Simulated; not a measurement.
# CH4Si (triplet): one geometry, many settings at distance C1–H5 along a hydrogen transfer = 1.090 Å

What do other methods and options give for CH4Si (triplet) at this geometry, and how long do they take?

Computed with an electronic-structure code, Gaussian basis. Level: the settings change from run to run.

2 further runs of the same task are left out: 2 that didn't finish.

## 1. What is computed

The geometry derives from fragments relaxed apart (PBE0/def2-TZVP) and kept rigid, so it is no stationary point. A hydrogen atom is moved between rigid fragments.

6 atoms, charge 0, spin multiplicity 3.

Atoms are counted from 1 here; the program's logs count them from 0.

Bond lengths: C1–H2 1.090 Å, C1–H3 1.090 Å, C1–H4 1.090 Å, C1–H5 1.090 Å. Angles: H2–C1–H3 109.5°, H2–C1–H4 109.5°, H2–C1–H5 109.5°, H3–C1–H4 109.5°, H3–C1–H5 109.5°, H4–C1–H5 109.5°.

## 2. MP2 on ROHF/cc-pVDZ

Contents of in.yaml:

```yaml
crystal:
  periodic: [false, false, false]
  atoms:
    - {symbol: C, position_ang: [-2.074210, 0.000000, 0.000000]}
    - {symbol: H, position_ang: [-2.437415, 1.027301, 0.000000]}
    - {symbol: H, position_ang: [-2.437416, -0.513650, 0.889668]}
    - {symbol: H, position_ang: [-2.437415, -0.513650, -0.889669]}
    - {symbol: H, position_ang: [-0.984593, 0.000000, 0.000000]}
    - {symbol: Si, position_ang: [1.184790, 0.000000, 0.000000]}
basis:
  gaussian: {orbitals: cc-pVDZ, fitting: {mean_field: def2-universal-jkfit}}
magnetization: {spin_polarized: false, initial_magnetization: 2}
correlation: {method: mp2, electrons: outside_noble_gas}
accuracy: high
output: {forces: true}
```

The run is started by

```
$ dft run in.yaml --threads 1 --pin off --events-out ev --progress --plain --max-ram 2393MiB
```

Standard output:

```text
Functional definition: HF
  name "HF"
  cite "Fock, Z. Phys. 61, 126 (1930) doi:10.1007/BF01340294"
  parent pbe
  exchange = exact_x
  correlation = 0
275 factors; integrals over basis functions are off by at most 2.6e-1 eV
mean field evaluation 1: about -8951.4447 eV, gradient 2.1e1 eV
mean field evaluation 2: about -8952.9091 eV, gradient 8.5e0 eV
mean field evaluation 4: about -8953.1637 eV, gradient 2.0e-1 eV
mean field evaluation 8: about -8953.1639 eV, gradient 5.6e-2 eV
mean field evaluation 16: about -8953.1640 eV, gradient 4.4e-5 eV
mean field evaluation 32: about -8953.3615 eV, gradient 1.7e0 eV
mean field -8953.59562182 eV, -329.0385701368 hartree, gradient 1.0e-8 eV, S^2 2.000000; 6 other end points of the search recorded, 0 dependent functions left out
mean field evaluation 64: about -8953.6030 eV, gradient 6.7e-1 eV
6 core orbitals not correlated: weight in the atoms' cores, before any rotation towards them, 1.000 or more for the frozen orbitals, at most 0.000 for the correlated occupied ones
reference -8953.59562182 eV, -329.0385701368 hartree; 7, 5 occupied and 39, 41 virtual orbitals, 275 factors
second order -5.76445375 eV of doubles, -0.06349917 eV of singles
the calculation of the forces begins
Total energy: -8959.42357474 eV, -329.2527434563 hartree
Atom 0 at    -2.074210     0.000000     0.000000 Å, force    -0.517159     0.000013    -0.000000 eV/Å
Atom 1 at    -2.437415     1.027301     0.000000 Å, force    -0.016691     0.351613     0.000000 eV/Å
Atom 2 at    -2.437416    -0.513650     0.889668 Å, force    -0.016694    -0.175812     0.304514 eV/Å
Atom 3 at    -2.437415    -0.513650    -0.889669 Å, force    -0.016694    -0.175812    -0.304514 eV/Å
Atom 4 at    -0.984593     0.000000     0.000000 Å, force     0.304744    -0.000001     0.000000 eV/Å
Atom 5 at     1.184790     0.000000     0.000000 Å, force     0.262494    -0.000000    -0.000000 eV/Å
Dipole moment:    -0.183922     0.000000    -0.000000 e Å
```

Run time: 1.1 s. Hardware: 1 thread of Arm Neoverse V2, shared host.

## 3. HF/cc-pVDZ

Changes to in.yaml since step 2:

```diff
@@ -10,6 +10,5 @@
 basis:
-  gaussian: {orbitals: cc-pVDZ, fitting: {mean_field: def2-universal-jkfit}}
+  gaussian: {orbitals: cc-pVDZ}
 magnetization: {spin_polarized: false, initial_magnetization: 2}
-correlation: {method: mp2, electrons: outside_noble_gas}
-accuracy: high
-output: {forces: true}
+hamiltonian: {xc: hf}
+output: {forces: true, orbitals: {seedname: orbitals}}
```

Same command.

Standard output:

```text
Functional definition: HF
  name "HF"
  cite "Fock, Z. Phys. 61, 126 (1930) doi:10.1007/BF01340294"
  parent pbe
  exchange = exact_x
  correlation = 0
486 factors; integrals over basis functions are off by at most 1.4e-3 eV
mean field evaluation 1: about -8951.4158 eV, gradient 2.1e1 eV
mean field evaluation 2: about -8951.4496 eV, gradient 2.1e1 eV
mean field evaluation 4: about -8953.1402 eV, gradient 1.8e0 eV
mean field evaluation 8: about -8953.1636 eV, gradient 8.2e-4 eV
mean field evaluation 16: about -8953.1636 eV, gradient 1.0e-3 eV
mean field evaluation 32: about -8953.5952 eV, gradient 3.5e-5 eV
mean field evaluation 64: about -8953.5722 eV, gradient 2.9e-1 eV
mean field evaluation 96: about -8953.5668 eV, gradient 4.4e-1 eV
mean field evaluation 128: about -8953.3815 eV, gradient 7.3e-1 eV
mean field -8953.59520237 eV, -329.0385547224 hartree, gradient 9.1e-6 eV, S^2 2.000000; 5 other end points of the search recorded, 0 dependent functions left out
the calculation of the forces begins
reference -8953.59520237 eV, -329.0385547224 hartree; 13, 11 occupied and 39, 41 virtual orbitals, 486 factors
Total energy: -8953.59520237 eV, -329.0385547224 hartree
Atom 0 at    -2.074210     0.000000     0.000000 Å, force    -0.513066     0.000015    -0.000000 eV/Å
Atom 1 at    -2.437415     1.027301     0.000000 Å, force     0.094019     0.027744     0.000000 eV/Å
Atom 2 at    -2.437416    -0.513650     0.889668 Å, force     0.094018    -0.013878     0.024035 eV/Å
Atom 3 at    -2.437415    -0.513650    -0.889669 Å, force     0.094018    -0.013878    -0.024035 eV/Å
Atom 4 at    -0.984593     0.000000     0.000000 Å, force    -0.264821    -0.000002    -0.000000 eV/Å
Atom 5 at     1.184790     0.000000     0.000000 Å, force     0.495833    -0.000001    -0.000000 eV/Å
Dipole moment:    -0.181461    -0.000000    -0.000000 e Å
```

Run time: 1 s. Hardware: 1 thread of Arm Neoverse V2, shared host.

## 4. CCSD on UHF/cc-pVDZ

Changes to in.yaml since step 3:

```diff
@@ -11,4 +11,5 @@
   gaussian: {orbitals: cc-pVDZ}
-magnetization: {spin_polarized: false, initial_magnetization: 2}
-hamiltonian: {xc: hf}
-output: {forces: true, orbitals: {seedname: orbitals}}
+magnetization: {spin_polarized: true, initial_magnetization: 2}
+correlation: {method: ccsd, electrons: outside_noble_gas}
+scf: {lower_state_search: full}
+output: {forces: true}
```

Launched as before.

Standard output:

```text
Functional definition: HF
  name "HF"
  cite "Fock, Z. Phys. 61, 126 (1930) doi:10.1007/BF01340294"
  parent pbe
  exchange = exact_x
  correlation = 0
486 factors; integrals over basis functions are off by at most 1.4e-3 eV
mean field evaluation 1: about -8951.4141 eV, gradient 1.6e1 eV
mean field evaluation 2: about -8951.4488 eV, gradient 1.6e1 eV
mean field evaluation 4: about -8953.2291 eV, gradient 1.7e0 eV
mean field evaluation 8: about -8953.2703 eV, gradient 1.2e-1 eV
mean field evaluation 16: about -8953.2707 eV, gradient 2.3e-3 eV
mean field evaluation 32: about -8953.7034 eV, gradient 1.4e-2 eV
mean field evaluation 64: about -8953.3034 eV, gradient 4.8e-1 eV
mean field evaluation 96: about -8952.5145 eV, gradient 1.3e1 eV
mean field evaluation 128: about -8953.2707 eV, gradient 1.1e-4 eV
mean field evaluation 160: about -8953.2707 eV, gradient 1.2e-3 eV
mean field evaluation 192: about -8953.2707 eV, gradient 4.9e-5 eV
mean field -8953.70340632 eV, -329.0425311441 hartree, gradient 3.3e-6 eV, S^2 2.015983; 12 other end points of the search recorded, 0 dependent functions left out
determinant -8953.70340632 eV, -329.0425311441 hartree, with singles and doubles -8960.56187711 eV, -329.2945752968 hartree
determinant -8953.27071117 eV, -329.0266298905 hartree, with singles and doubles -8960.17906518 eV, -329.2805072180 hartree
determinant -8953.70340632 eV, -329.0425311441 hartree, with singles and doubles -8960.56181757 eV, -329.2945731088 hartree
determinant -8953.27071117 eV, -329.0266298905 hartree, with singles and doubles -8960.17886977 eV, -329.2805000368 hartree
6 core orbitals not correlated: weight in the atoms' cores, before any rotation towards them, 1.000 or more for the frozen orbitals, at most 0.000 for the correlated occupied ones
reference -8953.70340632 eV, -329.0425311441 hartree; 7, 5 occupied and 39, 41 virtual orbitals, 486 factors
second order -5.72930788 eV of doubles, -0.00000000 eV of singles
cycle   1  -6.85840713 eV  change    4.1e-6 eV  update   1.5e-6
cycle   2  -6.85840398 eV  change    3.2e-6 eV  update   9.0e-7
cycle   3  -6.85840401 eV  change   -2.4e-8 eV  update   3.2e-7
cycle   4  -6.85840444 eV  change   -4.3e-7 eV  update   1.4e-7
the calculation of the forces begins
mean field evaluation 224: about -8953.7034 eV, gradient 3.3e-6 eV
Total energy: -8960.56181076 eV, -329.2945728584 hartree
Atom 0 at    -2.074210     0.000000     0.000000 Å, force    -0.491410     0.000012     0.000000 eV/Å
Atom 1 at    -2.437415     1.027301     0.000000 Å, force    -0.057419     0.444793     0.000000 eV/Å
Atom 2 at    -2.437416    -0.513650     0.889668 Å, force    -0.057421    -0.222402     0.385210 eV/Å
Atom 3 at    -2.437415    -0.513650    -0.889669 Å, force    -0.057421    -0.222402    -0.385210 eV/Å
Atom 4 at    -0.984593     0.000000     0.000000 Å, force     0.332687    -0.000001    -0.000000 eV/Å
Atom 5 at     1.184790     0.000000     0.000000 Å, force     0.330984     0.000000    -0.000000 eV/Å
Dipole moment:    -0.176347     0.000000    -0.000000 e Å
```

Wall time 6 s (1 thread of Arm Neoverse V2, shared host).

From the report: ⟨S²⟩ of the determinant 2.016 (pure triplet: 2.00); correlation -6.8584 eV; T1 0.010; largest double amplitude 0.07.

## 5. BCCD(T)/def2-SVP

Changes to in.yaml since step 4:

```diff
@@ -10,6 +10,6 @@
 basis:
-  gaussian: {orbitals: cc-pVDZ}
+  gaussian: {orbitals: def2-SVP}
 magnetization: {spin_polarized: true, initial_magnetization: 2}
-correlation: {method: ccsd, electrons: outside_noble_gas}
-scf: {lower_state_search: full}
+hamiltonian: {xc: {name: r2SCAN}}
+correlation: {method: bccd_t, electrons: outside_noble_gas}
 output: {forces: true}
```

The command is unchanged.

Standard output:

```text
Functional definition: r2SCAN
  name "r2SCAN"
  cite "Furness, Kaplan, Ning, Perdew & Sun, J. Phys. Chem. Lett. 11, 8208 (2020) doi:10.1021/acs.jpclett.0c02405"
  cite "Furness, Kaplan, Ning, Perdew & Sun, J. Phys. Chem. Lett. 11, 9248 (2020) doi:10.1021/acs.jpclett.0c03077"
  parent r2scan
  parameter k0 = 0.174
  parameter k1 = 0.065
  parameter a1 = 4.9479
  exchange = r2scan_x(k0 = k0, k1 = k1, a1 = a1)
  correlation = r2scan_c
523 factors; integrals over basis functions are off by at most 1.1e-3 eV
mean field evaluation 1: about -8965.5833 eV, gradient 3.3e1 eV
mean field evaluation 2: about -8965.5847 eV, gradient 3.3e1 eV
mean field evaluation 4: about -8970.9243 eV, gradient 4.9e0 eV
mean field evaluation 8: about -8971.1712 eV, gradient 1.5e-1 eV
mean field evaluation 16: about -8971.1714 eV, gradient 9.6e-5 eV
mean field evaluation 32: about -8971.1714 eV, gradient 3.5e-4 eV
mean field evaluation 64: about -8971.5145 eV, gradient 2.0e0 eV
mean field evaluation 96: about -8942.5836 eV, gradient 2.0e1 eV
mean field -8971.56405550 eV, -329.6988978952 hartree, gradient 1.9e-6 eV, S^2 2.009116; 7 other end points of the search recorded, 0 dependent functions left out
6 core orbitals not correlated: weight in the atoms' cores, before any rotation towards them, 1.000 or more for the frozen orbitals, at most 0.000 for the correlated occupied ones
reference -8950.02233237 eV, -328.9072541717 hartree; 7, 5 occupied and 39, 41 virtual orbitals, 523 factors
second order -5.83926385 eV of doubles, -0.16465449 eV of singles
cycle   1  -6.68716646 eV  change   -6.9e-1 eV  update   6.6e-2
cycle   2  -6.93621684 eV  change   -2.5e-1 eV  update   2.4e-2
cycle   3  -6.97801586 eV  change   -4.2e-2 eV  update   8.4e-3
cycle   4  -6.97826003 eV  change   -2.4e-4 eV  update   3.1e-3
cycle   5  -6.97847078 eV  change   -2.1e-4 eV  update   1.2e-3
cycle   6  -6.97851518 eV  change   -4.4e-5 eV  update   7.7e-4
cycle   7  -6.97829596 eV  change    2.2e-4 eV  update   4.6e-4
cycle   8  -6.97841231 eV  change   -1.2e-4 eV  update   2.0e-4
cycle   9  -6.97847362 eV  change   -6.1e-5 eV  update   5.5e-5
cycle  10  -6.97846396 eV  change    9.7e-6 eV  update   1.8e-5
cycle  11  -6.97846834 eV  change   -4.4e-6 eV  update   6.9e-6
cycle  12  -6.97846700 eV  change    1.3e-6 eV  update   3.2e-6
cycle  13  -6.97846851 eV  change   -1.5e-6 eV  update   1.2e-6
cycle  14  -6.97846832 eV  change    1.8e-7 eV  update   3.7e-7
cycle  15  -6.97846824 eV  change    8.5e-8 eV  update   1.6e-7
perturbative correction -0.15247578 eV, -0.0056033816 hartree
the calculation of the forces begins
Total energy: -8957.15327639 eV, -329.1693115309 hartree
Atom 0 at    -2.074210     0.000000     0.000000 Å, force    -0.474357     0.000013     0.000000 eV/Å
Atom 1 at    -2.437415     1.027301     0.000000 Å, force    -0.022042     0.338727    -0.000000 eV/Å
Atom 2 at    -2.437416    -0.513650     0.889668 Å, force    -0.022045    -0.169369     0.293354 eV/Å
Atom 3 at    -2.437415    -0.513650    -0.889669 Å, force    -0.022045    -0.169369    -0.293354 eV/Å
Atom 4 at    -0.984593     0.000000     0.000000 Å, force     0.244670    -0.000001     0.000000 eV/Å
Atom 5 at     1.184790     0.000000     0.000000 Å, force     0.295818    -0.000000     0.000000 eV/Å
Dipole moment:    -0.177646     0.000000    -0.000000 e Å
```

Wall time 21 s (1 thread of Arm Neoverse V2, shared host); peak memory 0.26 GiB.

From the report: ⟨S²⟩ of the determinant 2.009 (pure triplet: 2.00); correlation -7.1309 eV; largest double amplitude 0.07.

## 6. All runs side by side

Where basis and cores are those of an earlier UCCSDT(Q)/cc-pVDZ run (-8960.7379 eV), and the state is the same kind, the miss against it is given.

```csv
level,correlated,functions,energy (eV),from UCCSDT(Q) (meV),time
MP2 on ROHF/cc-pVDZ,outside noble gas,52,-8959.4236,1314.3,1.1 s
HF/cc-pVDZ,,52,-8953.5952,7142.7,1 s
CCSD on UHF/cc-pVDZ,outside noble gas,52,-8960.5618,176.1,6 s
BCCD(T)/def2-SVP (on r2SCAN orbitals),outside noble gas,52,-8957.1533,,21 s
```

## 7. What came out

```
quantity                                        value
    runs                                            4
quickest                              HF/cc-pVDZ, 1 s
 slowest  BCCD(T)/def2-SVP (on r2SCAN orbitals), 21 s
```

What this shows: Total energies in different bases, with other cores or another treatment of relativity can't be set against each other. BCCD(T)/def2-SVP (on r2SCAN orbitals) took 21 times as long as HF/cc-pVDZ; the jobs differ in more than the method. Among the correlated runs with a miss given, it spans +176 to +1314 meV. Hartree-Fock, CASSCF and CASCI lack dynamic correlation by design.
